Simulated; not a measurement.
# BH2O (doublet): correlated methods under varied settings at distance O2–H4 = 1.038 Å

What do other methods and options give for BH2O (doublet) at this geometry, and how long do they take?

Method: the settings change from run to run; program: unnamed code, Gaussian basis.

39 further runs of the same task are left out: 12 for a known fault of the program, 3 for a mislabelled method, 19 that didn't finish, 5 set aside as unsound or not needed.

**1. The system**

The geometry derives from a PBE0/def2-TZVP stationary point (not a proven minimum). One bond is set to the value named and the two fragments are kept rigid.

4 atoms, charge 0, spin multiplicity 2.

Atoms are counted from 1 here; the program's logs count them from 0.

Bond lengths: B1–O2 1.333 Å, B1–H3 1.201 Å, O2–H4 1.038 Å. Angles: O2–B1–H3 121.0°, B1–O2–H4 114.7°.

As a file:

```
B     0.0000   -0.2365    0.7434
O     0.0000    0.1627   -0.5285
H     0.0000    0.5609    1.6410
H     0.0000   -0.6074   -1.2245
```

**2. CCSD on UHF/def2-SVP**

The input, in.yaml:

```yaml
crystal:
  periodic: [false, false, false]
  atoms:
    - {symbol: B, position_ang: [0.000000, -0.236458, 0.743356]}
    - {symbol: O, position_ang: [0.000000, 0.162702, -0.528532]}
    - {symbol: H, position_ang: [0.000000, 0.560943, 1.641003]}
    - {symbol: H, position_ang: [0.000000, -0.607375, -1.224538]}
basis:
  gaussian: {orbitals: def2-SVP}
magnetization: {spin_polarized: true, initial_magnetization: 1}
correlation: {method: ccsd, electrons: valence}
scf: {omitted_lower_state_checks: [cluster_reference]}
```

Launch:

```sh
$ dft run in.yaml --threads 1 --pin off --events-out ev --progress --plain --max-ram 2393MiB
```

The program printed:

```text
Functional definition: HF
  name "HF"
  cite "Fock, Z. Phys. 61, 126 (1930) doi:10.1007/BF01340294"
  parent pbe
  exchange = exact_x
  correlation = 0
these checks for a lower state are left out or cut short: cluster_reference
376 factors; integrals over basis functions are off by at most 1.6e-3 eV
mean field evaluation 1: about -2735.5156 eV, gradient 2.0e1 eV
mean field evaluation 2: about -2735.5171 eV, gradient 2.0e1 eV
mean field evaluation 4: about -2737.4498 eV, gradient 2.4e0 eV
mean field evaluation 8: about -2737.5441 eV, gradient 1.8e-1 eV
mean field -2737.54486867 eV, -100.6029183489 hartree, gradient 1.6e-6 eV, S^2 0.753102; 0 other end points of the search recorded, 0 dependent functions left out
2 core orbitals not correlated: weight in the atoms' cores, before any rotation towards them, 1.000 or more for the frozen orbitals, at most 0.000 for the correlated occupied ones
reference -2737.54486867 eV, -100.6029183489 hartree; 6, 5 occupied and 30, 31 virtual orbitals, 376 factors
second order -6.98955359 eV of doubles, -0.00000000 eV of singles
cycle   1  -7.17388393 eV  change   -1.8e-1 eV  update   7.1e-2
cycle   2  -7.38082828 eV  change   -2.1e-1 eV  update   2.2e-2
cycle   3  -7.44860324 eV  change   -6.8e-2 eV  update   1.4e-2
cycle   4  -7.44449317 eV  change    4.1e-3 eV  update   4.0e-3
cycle   5  -7.44412064 eV  change    3.7e-4 eV  update   1.4e-3
cycle   6  -7.44411725 eV  change    3.4e-6 eV  update   4.0e-4
cycle   7  -7.44405199 eV  change    6.5e-5 eV  update   1.6e-4
cycle   8  -7.44408954 eV  change   -3.8e-5 eV  update   7.2e-5
cycle   9  -7.44410154 eV  change   -1.2e-5 eV  update   2.3e-5
cycle  10  -7.44410047 eV  change    1.1e-6 eV  update   7.8e-6
Total energy: -2744.98896913 eV, -100.8764839953 hartree
Checks for a lower state left out: cluster_reference
```

It took 0.52 s on 1 thread of Arm Neoverse V1, shared host.

From the report: ⟨S²⟩ of the determinant 0.753 (pure doublet: 0.75); correlation -7.4441 eV; T1 0.018; largest double amplitude 0.04.

**3. CCSD(T) on ROHF/cc-pVDZ**

The input, in.yaml:

```yaml
crystal:
  periodic: [false, false, false]
  atoms:
    - {symbol: B, position_ang: [0.000000, -0.236458, 0.743356]}
    - {symbol: O, position_ang: [0.000000, 0.162702, -0.528532]}
    - {symbol: H, position_ang: [0.000000, 0.560943, 1.641003]}
    - {symbol: H, position_ang: [0.000000, -0.607375, -1.224538]}
basis:
  gaussian: {orbitals: cc-pVDZ}
magnetization: {spin_polarized: false, initial_magnetization: 1}
correlation: {method: ccsd_t, electrons: valence}
accuracy: high
output: {forces: true}
```

Launched as before.

The program printed (excerpt; [...] marks lines left out):

```text
Functional definition: HF
  name "HF"
  cite "Fock, Z. Phys. 61, 126 (1930) doi:10.1007/BF01340294"
  parent pbe
[...]
792 factors; integrals over basis functions are off by at most 3.4e-9 eV
[...]
mean field -2739.79489990 eV, -100.6856054715 hartree, gradient 1.1e-8 eV, S^2 0.750000; 1 other end points of the search recorded, 0 dependent functions left out
[...]
determinant -2739.79489990 eV, -100.6856054715 hartree, with singles and doubles -2747.29986120 eV, -100.9614077125 hartree
determinant -2736.73962576 eV, -100.5733262179 hartree, with singles and doubles -2744.49472759 eV, -100.8583209536 hartree
2 core orbitals not correlated: weight in the atoms' cores, before any rotation towards them, 1.000 or more for the frozen orbitals, at most 0.000 for the correlated occupied ones
reference -2739.79489990 eV, -100.6856054715 hartree; 6, 5 occupied and 30, 31 virtual orbitals, 792 factors
second order -7.01179234 eV of doubles, -0.02260734 eV of singles
cycle   1  -7.50492365 eV  change    3.8e-5 eV  update   3.6e-4
[...]
cycle  18  -7.50486929 eV  change   3.5e-10 eV  update  5.6e-10
perturbative correction -0.18135654 eV, -0.0066647299 hartree
[...]
Total energy: -2747.48112572 eV, -100.9680690608 hartree
Atom 0 at     0.000000    -0.236458     0.743356 Å, force     0.000000    -0.748251     0.464048 eV/Å
Atom 1 at     0.000000     0.162702    -0.528532 Å, force    -0.000000    -1.522138    -2.766881 eV/Å
Atom 2 at     0.000000     0.560943     1.641003 Å, force     0.000000     0.284672     0.207505 eV/Å
Atom 3 at     0.000000    -0.607375    -1.224538 Å, force     0.000000     1.985717     2.095328 eV/Å
Dipole moment:    -0.000000    -0.168705    -0.319194 e Å
```

It took 6 s on 1 thread of Arm Neoverse V1, shared host.

From the report: correlation -7.6862 eV; T1 0.020; largest double amplitude 0.05.

**4. CCSDT(Q) on ROHF/STO-3G**

Changes to in.yaml since step 3:

```diff
@@ -8,6 +8,8 @@
 basis:
-  gaussian: {orbitals: cc-pVDZ}
+  gaussian: {orbitals: STO-3G}
 magnetization: {spin_polarized: false, initial_magnetization: 1}
-correlation: {method: ccsd_t, electrons: valence}
+hamiltonian: {pseudopotentials: {relativity: scalar}}
+correlation: {method: ccsdt_q, electrons: valence}
 accuracy: high
+scf: {lower_state_search: off}
 output: {forces: true}
```

The command is unchanged.

The program printed (excerpt; [...] marks lines left out):

```text
Functional definition: HF
  name "HF"
  cite "Fock, Z. Phys. 61, 126 (1930) doi:10.1007/BF01340294"
  parent pbe
[...]
187 factors; integrals over basis functions are off by at most 1.6e-8 eV
[...]
mean field -2703.89683470 eV, -99.3663759082 hartree, gradient 3.0e-8 eV, S^2 0.750000; 0 other end points of the search recorded, 0 dependent functions left out
2 core orbitals not correlated: weight in the atoms' cores, before any rotation towards them, 1.000 or more for the frozen orbitals, at most 0.000 for the correlated occupied ones
reference -2703.89683470 eV, -99.3663759082 hartree; 6, 5 occupied and 4, 5 virtual orbitals, 187 factors
second order -2.04843131 eV of doubles, -0.00585685 eV of singles
cycle   1  -2.33177131 eV  change   -2.8e-1 eV  update   8.8e-2
[...]
cycle  27  -2.75794626 eV  change  -4.8e-10 eV  update  8.1e-10
perturbative correction 0.00872274 eV, 0.0003205547 hartree
[...]
Total energy: -2706.64605822 eV, -99.4674080092 hartree
Relativity: scalar
Atom 0 at     0.000000    -0.236458     0.743356 Å, force    -0.000000    -0.830230     0.927412 eV/Å
Atom 1 at     0.000000     0.162702    -0.528532 Å, force    -0.000000     0.497623    -1.256943 eV/Å
Atom 2 at     0.000000     0.560943     1.641003 Å, force     0.000000     0.005827    -0.553623 eV/Å
Atom 3 at     0.000000    -0.607375    -1.224538 Å, force     0.000000     0.326780     0.883154 eV/Å
Dipole moment:     0.000000    -0.232597    -0.319523 e Å
Checks for a lower state left out: starts, cluster_reference, orbital_swaps, neighbouring_geometries, increment
```

Wall time 8.5 s (1 thread of Arm Neoverse V1, shared host).

From the report: correlation -2.7492 eV; T1 0.024; largest double amplitude 0.09.

**5. CCSDT/cc-pVDZ**

Changes to in.yaml since step 4:

```diff
@@ -8,8 +8,6 @@
 basis:
-  gaussian: {orbitals: STO-3G}
+  gaussian: {orbitals: cc-pVDZ}
 magnetization: {spin_polarized: false, initial_magnetization: 1}
-hamiltonian: {pseudopotentials: {relativity: scalar}}
-correlation: {method: ccsdt_q, electrons: valence}
-accuracy: high
+hamiltonian: {xc: {name: PBE}}
+correlation: {method: ccsdt, electrons: valence}
 scf: {lower_state_search: off}
-output: {forces: true}
```

Launched as before.

The program printed (excerpt; [...] marks lines left out):

```text
Functional definition: PBE
  name "PBE"
  cite "Perdew, Burke & Ernzerhof, Phys. Rev. Lett. 77, 3865 (1996) doi:10.1103/PhysRevLett.77.3865"
  parent pbe
[...]
677 factors; integrals over basis functions are off by at most 1.3e-7 eV
[...]
mean field -2751.26586626 eV, -101.1071557100 hartree, gradient 1.2e-6 eV, S^2 0.750000; 0 other end points of the search recorded, 0 dependent functions left out
2 core orbitals not correlated: weight in the atoms' cores, before any rotation towards them, 1.000 or more for the frozen orbitals, at most 0.000 for the correlated occupied ones
reference -2739.33457918 eV, -100.6686889974 hartree; 6, 5 occupied and 30, 31 virtual orbitals, 677 factors
second order -7.44294049 eV of doubles, -0.34714638 eV of singles
cycle   1  -7.59463964 eV  change    1.8e-1 eV  update   9.1e-2
[...]
cycle  15  -8.11474645 eV  change    1.1e-7 eV  update   9.0e-7
Total energy: -2747.44932563 eV, -100.9669004289 hartree
Checks for a lower state left out: stability, starts, cluster_reference, orbital_swaps, neighbouring_geometries, increment
```

Run time: 8 s. Hardware: 1 thread of Arm Neoverse V1, shared host.

From the report: correlation -8.1147 eV; T1 0.017; largest double amplitude 0.05. The orbitals are Kohn-Sham ones, so correlation energy and T1 don't compare with those on Hartree-Fock orbitals.

**6. The runs in one table**

Where basis and cores are those of an earlier UCCSDT(Q)/cc-pVDZ run (-2747.5153 eV), and the state is the same kind, the miss against it is given.

```
                                   level  correlated  functions  energy (eV)  from UCCSDT(Q) (meV)    time
                    CCSD on UHF/def2-SVP     valence         38   -2744.9890                        0.52 s
                 CCSD(T) on ROHF/cc-pVDZ     valence         38   -2747.4811                  34.1     6 s
CCSDT(Q) on ROHF/STO-3G (relativity set)     valence         12   -2706.6461                         8.5 s
         CCSDT/cc-pVDZ (on PBE orbitals)     valence         38   -2747.4493                  65.9     8 s
```

**7. Summary of results**

```
quantity                                            value
    runs                                                4
quickest                     CCSD on UHF/def2-SVP, 0.52 s
 slowest  CCSDT(Q) on ROHF/STO-3G (relativity set), 8.5 s
```

Total energies in different bases, with other cores or another treatment of relativity can't be set against each other. CCSDT(Q) on ROHF/STO-3G (relativity set) took 16 times as long as CCSD on UHF/def2-SVP; the jobs differ in more than the method. Among the correlated runs with a miss given, it spans +34 to +66 meV. Cores frozen from Kohn-Sham orbitals shift the total energy.
